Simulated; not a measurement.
# SiH₄ (singlet): from Hartree-Fock to the top rungs at scale of all distances = 1.288, 6-31G, part 2 of 2

Gaussian basis; 6-31G, core rule «outside noble gas», up to 5 orbitals frozen. The steps go on from the part before.

### 9 CASSCF and MRCISD+Q, 2 electrons in 2 orbitals

in.yaml

```yaml
crystal:
  periodic: [false, false, false]
  atoms:
    - {symbol: Si, position_ang: [0.000000, 0.000000, 0.000000]}
    - {symbol: H, position_ang: [1.102335, 1.106064, 1.103598]}
    - {symbol: H, position_ang: [-1.107102, -1.100498, 1.104390]}
    - {symbol: H, position_ang: [-1.100893, 1.101929, -1.109160]}
    - {symbol: H, position_ang: [1.105659, -1.107494, -1.098827]}
basis:
  gaussian: {orbitals: 6-31G}
correlation: {method: fic_mrcisd_q, electrons: outside_noble_gas, active_space: {window: {electrons: 2, orbitals: 2}}}
```

Run with:

```
dft run in.yaml --threads 1 --pin off --events-out ev --progress --plain --max-ram 2393MiB
```

Output, cut to the lines that bear on the results:

```text
Functional definition: HF
  name "HF"
  cite "Fock, Z. Phys. 61, 126 (1930) doi:10.1007/BF01340294"
  parent pbe
[...]
268 factors; integrals over basis functions are off by at most 1.9e-4 eV
[...]
mean field -7919.30767275 eV, -291.0291890742 hartree, gradient 5.4e-6 eV, S^2 0.000000; 0 other end points of the search recorded, 0 dependent functions left out
reference -7919.30767275 eV, -291.0291890742 hartree; 9, 9 occupied and 12, 12 virtual orbitals, 268 factors
state -7919.98537241 eV, -291.0540940773 hartree
contracted CI cycle   1: correlation 0.00000000 eV, 0.0000000000 hartree, residual 8.95e0 eV
contracted CI cycle   2: correlation -2.30903780 eV, -0.0848555742 hartree, residual 2.26e0 eV
contracted CI cycle   3: correlation -2.47766667 eV, -0.0910525708 hartree, residual 6.47e-1 eV
contracted CI cycle   4: correlation -2.48689647 eV, -0.0913917596 hartree, residual 1.52e-1 eV
contracted CI cycle   5: correlation -2.48749653 eV, -0.0914138114 hartree, residual 5.05e-2 eV
contracted CI cycle   6: correlation -2.48755240 eV, -0.0914158646 hartree, residual 1.66e-2 eV
contracted CI cycle   7: correlation -2.48755838 eV, -0.0914160843 hartree, residual 5.75e-3 eV
contracted CI cycle   8: correlation -2.48755907 eV, -0.0914161097 hartree, residual 1.59e-3 eV
contracted CI cycle   9: correlation -2.48755913 eV, -0.0914161119 hartree, residual 3.99e-4 eV
state -7919.98537241 eV, -291.0540940773 hartree; corrected -7922.72337582 eV, -291.1547138465 hartree
Total energy: -7922.72337582 eV, -291.1547138465 hartree
```

Run time: 0.27 s. Hardware: 1 thread of Intel Xeon 6975P-C, shared host.

From the report: 4 determinants; active occupations 1.93, 0.07.

### 10 CASSCF and NEVPT2, 2 electrons in 2 orbitals

in.yaml: that of step 9 with these lines changed.

```diff
@@ -10,2 +10,2 @@
   gaussian: {orbitals: 6-31G}
-correlation: {method: fic_mrcisd_q, electrons: outside_noble_gas, active_space: {window: {electrons: 2, orbitals: 2}}}
+correlation: {method: sc_nevpt2, electrons: outside_noble_gas, active_space: {window: {electrons: 2, orbitals: 2}}}
```

Launched as before.

Output:

```text
Functional definition: HF
  name "HF"
  cite "Fock, Z. Phys. 61, 126 (1930) doi:10.1007/BF01340294"
  parent pbe
  exchange = exact_x
  correlation = 0
268 factors; integrals over basis functions are off by at most 1.9e-4 eV
mean field evaluation 1: about -7919.0392 eV, gradient 6.3e0 eV
mean field evaluation 2: about -7919.0378 eV, gradient 6.3e0 eV
mean field evaluation 4: about -7919.3055 eV, gradient 5.1e-1 eV
mean field evaluation 8: about -7919.3077 eV, gradient 2.7e-7 eV
mean field -7919.30767275 eV, -291.0291890742 hartree, gradient 5.4e-6 eV, S^2 0.000000; 0 other end points of the search recorded, 0 dependent functions left out
reference -7919.30767275 eV, -291.0291890742 hartree; 9, 9 occupied and 12, 12 virtual orbitals, 268 factors
state -7919.98537241 eV, -291.0540940773 hartree
state -7919.98537241 eV, -291.0540940773 hartree; corrected -7921.71442068 eV, -291.1176354291 hartree
Total energy: -7921.71442068 eV, -291.1176354291 hartree
```

Wall time 0.15 s (1 thread of Intel Xeon 6975P-C, shared host).

From the report: 4 determinants; active occupations 1.93, 0.07.

### 11 CASSCF and MRCISD+Q, 8 electrons in 8 orbitals

in.yaml: that of step 10 with these lines changed.

```diff
@@ -10,2 +10,2 @@
   gaussian: {orbitals: 6-31G}
-correlation: {method: sc_nevpt2, electrons: outside_noble_gas, active_space: {window: {electrons: 2, orbitals: 2}}}
+correlation: {method: fic_mrcisd_q, electrons: outside_noble_gas, active_space: {window: {electrons: 8, orbitals: 8}, shells: [{species: H, l: s, shell: 1}, {species: Si, l: s, shell: 3}, {species: Si, l: p, shell: 3}]}}
```

Launched as before.

Output, cut to the lines that bear on the results:

```text
Functional definition: HF
  name "HF"
  cite "Fock, Z. Phys. 61, 126 (1930) doi:10.1007/BF01340294"
  parent pbe
[...]
465 factors; integrals over basis functions are off by at most 4.0e-8 eV
[...]
mean field -7919.30780491 eV, -291.0291939308 hartree, gradient 5.8e-6 eV, S^2 0.000000; 0 other end points of the search recorded, 0 dependent functions left out
reference -7919.30780491 eV, -291.0291939308 hartree; 9, 9 occupied and 12, 12 virtual orbitals, 465 factors
state -7922.17845273 eV, -291.1346882923 hartree
contracted CI cycle   1: correlation 0.00000000 eV, 0.0000000000 hartree, residual 4.58e0 eV
contracted CI cycle   2: correlation -0.47502246 eV, -0.0174567535 hartree, residual 1.14e0 eV
contracted CI cycle   3: correlation -0.49843125 eV, -0.0183170107 hartree, residual 2.24e-1 eV
contracted CI cycle   4: correlation -0.49926865 eV, -0.0183477846 hartree, residual 4.99e-2 eV
contracted CI cycle   5: correlation -0.49931545 eV, -0.0183495045 hartree, residual 1.15e-2 eV
contracted CI cycle   6: correlation -0.49931798 eV, -0.0183495974 hartree, residual 2.26e-3 eV
contracted CI cycle   7: correlation -0.49931808 eV, -0.0183496011 hartree, residual 4.49e-4 eV
state -7922.17845273 eV, -291.1346882923 hartree; corrected -7922.68465990 eV, -291.1532910628 hartree
Total energy: -7922.68465990 eV, -291.1532910628 hartree
Checks for a lower state left out: starts, orbital_swaps
```

Wall time 1.8 s (1 thread of Intel Xeon 6975P-C, shared host).

From the report: 1,284 determinants; active occupations 1.96, 1.92, 1.92, 1.92, 0.11, 0.06, 0.06, 0.06.

### 12 CASSCF and NEVPT2, 8 electrons in 8 orbitals

in.yaml: that of step 11 with these lines changed.

```diff
@@ -10,2 +10,2 @@
   gaussian: {orbitals: 6-31G}
-correlation: {method: fic_mrcisd_q, electrons: outside_noble_gas, active_space: {window: {electrons: 8, orbitals: 8}, shells: [{species: H, l: s, shell: 1}, {species: Si, l: s, shell: 3}, {species: Si, l: p, shell: 3}]}}
+correlation: {method: sc_nevpt2, electrons: outside_noble_gas, active_space: {window: {electrons: 8, orbitals: 8}, shells: [{species: H, l: s, shell: 1}, {species: Si, l: s, shell: 3}, {species: Si, l: p, shell: 3}]}}
```

The command is unchanged.

Output:

```text
Functional definition: HF
  name "HF"
  cite "Fock, Z. Phys. 61, 126 (1930) doi:10.1007/BF01340294"
  parent pbe
  exchange = exact_x
  correlation = 0
465 factors; integrals over basis functions are off by at most 4.0e-8 eV
mean field evaluation 1: about -7919.0392 eV, gradient 6.3e0 eV
mean field evaluation 2: about -7919.0379 eV, gradient 6.3e0 eV
mean field evaluation 4: about -7919.3057 eV, gradient 5.1e-1 eV
mean field evaluation 8: about -7919.3078 eV, gradient 2.4e-7 eV
mean field -7919.30780491 eV, -291.0291939308 hartree, gradient 5.8e-6 eV, S^2 0.000000; 0 other end points of the search recorded, 0 dependent functions left out
reference -7919.30780491 eV, -291.0291939308 hartree; 9, 9 occupied and 12, 12 virtual orbitals, 465 factors
state -7922.17845273 eV, -291.1346882923 hartree
state -7922.17845273 eV, -291.1346882923 hartree; corrected -7922.56016237 eV, -291.1487158630 hartree
Total energy: -7922.56016237 eV, -291.1487158630 hartree
Checks for a lower state left out: starts, orbital_swaps
```

Run time: 1.3 s. Hardware: 1 thread of Intel Xeon 6975P-C, shared host.

From the report: 1,284 determinants; active occupations 1.96, 1.92, 1.92, 1.92, 0.11, 0.06, 0.06, 0.06.

### 13 Full CI

in.yaml: that of step 12 with these lines changed.

```diff
@@ -10,2 +10,2 @@
   gaussian: {orbitals: 6-31G}
-correlation: {method: sc_nevpt2, electrons: outside_noble_gas, active_space: {window: {electrons: 8, orbitals: 8}, shells: [{species: H, l: s, shell: 1}, {species: Si, l: s, shell: 3}, {species: Si, l: p, shell: 3}]}}
+correlation: {method: fci, electrons: outside_noble_gas}
```

The command is unchanged.

Output:

```text
Functional definition: HF
  name "HF"
  cite "Fock, Z. Phys. 61, 126 (1930) doi:10.1007/BF01340294"
  parent pbe
  exchange = exact_x
  correlation = 0
465 factors; integrals over basis functions are off by at most 4.0e-8 eV
mean field evaluation 1: about -7919.0392 eV, gradient 6.3e0 eV
mean field evaluation 2: about -7919.0379 eV, gradient 6.3e0 eV
mean field evaluation 4: about -7919.3057 eV, gradient 5.1e-1 eV
mean field evaluation 8: about -7919.3078 eV, gradient 2.4e-7 eV
mean field -7919.30780491 eV, -291.0291939308 hartree, gradient 5.8e-6 eV, S^2 0.000000; 0 other end points of the search recorded, 0 dependent functions left out
5 core orbitals not correlated: weight in the atoms' cores, before any rotation towards them, 1.000 or more for the frozen orbitals, at most 0.000 for the correlated occupied ones
reference -7919.30780491 eV, -291.0291939308 hartree; 4, 4 occupied and 12, 12 virtual orbitals, 465 factors
state -7922.69239302 eV, -291.1535752498 hartree
Total energy: -7922.69239302 eV, -291.1535752498 hartree
```

It took 2.2 s on 1 thread of Intel Xeon 6975P-C, shared host.

From the report: 828,944 determinants, symmetry A1.

### 14 Natural occupations

Natural occupations of the FCI state about the gap (report; correlated orbitals 1 to 10): 1.958, 1.915, 1.915, 1.915, 0.109, 0.057, 0.057, 0.057, 0.004, 0.004. The count of effectively unpaired electrons, Σ n²(2 − n)², is 0.17; a single determinant of this spin has 0.

### 15 The ladder

The yardstick is full CI for this spin, exact in this basis with these frozen cores. Rows without a time come out of other runs: HF, MP2 and CCSD of CCSD(T), CCSDT of CCSDT(Q), CASSCF and MRCISD of the multireference runs. The times of RCCSD(T) include forces.

Differences are taken before rounding.

```
          method  energy from the lowest RHF (meV)  from FCI (meV)    time
             RHF                               0.0         +3384.7        
            RMP2                           -2213.8         +1170.9        
            CISD                           -3042.3          +342.5  0.15 s
           RCCSD                           -3280.7          +104.0        
        RCCSD(T)                           -3349.5           +35.2  0.21 s
         BCCD(T)                           -3349.9           +34.8  0.21 s
          RCCSDT                           -3380.4            +4.3        
          CISDTQ                           -3369.2           +15.6   0.6 s
       RCCSDT(Q)                           -3383.3            +1.4  0.39 s
         RCCSDTQ                           -3384.6            +0.1   1.7 s
     CASSCF pair                            -677.7         +2707.0        
     NEVPT2 pair                           -2406.7          +978.0  0.15 s
     MRCISD pair                           -3165.3          +219.5        
   MRCISD+Q pair                           -3415.7           -31.0  0.27 s
  CASSCF valence                           -2870.8          +513.9        
  NEVPT2 valence                           -3252.5          +132.2   1.3 s
  MRCISD valence                           -3370.1           +14.6        
MRCISD+Q valence                           -3377.0            +7.7   1.8 s
             FCI                           -3384.7               0   2.2 s
```

Among the levels timed on like hardware and quicker than the yardstick, those that no quicker one beats, quickest first: CISD (0.15 s, +342.5 meV); BCCD(T) (0.21 s, +34.8 meV); MRCISD+Q pair (0.27 s, -31.0 meV); RCCSDT(Q) (0.39 s, +1.4 meV); RCCSDTQ (1.7 s, +0.1 meV). 

### 16 Results

What follows sums up all 2 parts.

| quantity | value |
| --- | --- |
| FCI below the RHF energy | -3.3847 eV |
| RMP2 from FCI | +1170.9 meV |
| RCCSD from FCI | +104.0 meV |
| RCCSD(T) from FCI | +35.2 meV |
| RCCSDT(Q) from FCI | +1.4 meV |
| NEVPT2 pair from FCI | +978.0 meV |
| MRCISD+Q pair from FCI | -31.0 meV |
| NEVPT2 valence from FCI | +132.2 meV |
| levels within 1 kcal/mol (43 meV) | RCCSD(T), BCCD(T), RCCSDT, CISDTQ, RCCSDT(Q), RCCSDTQ, MRCISD+Q pair, MRCISD valence, MRCISD+Q valence |
| T1 diagnostic | 0.012 |
| effectively unpaired electrons | 0.17 |

What this shows: RCCSD(T) lands +35.2 meV from the yardstick (1.0 % of the correlation energy). One determinant dominates. Of the multireference levels listed MRCISD+Q valence comes nearest in total energy (+7.7 meV), which doesn't show that its space is the better one. These misses are within one basis, not against nature.
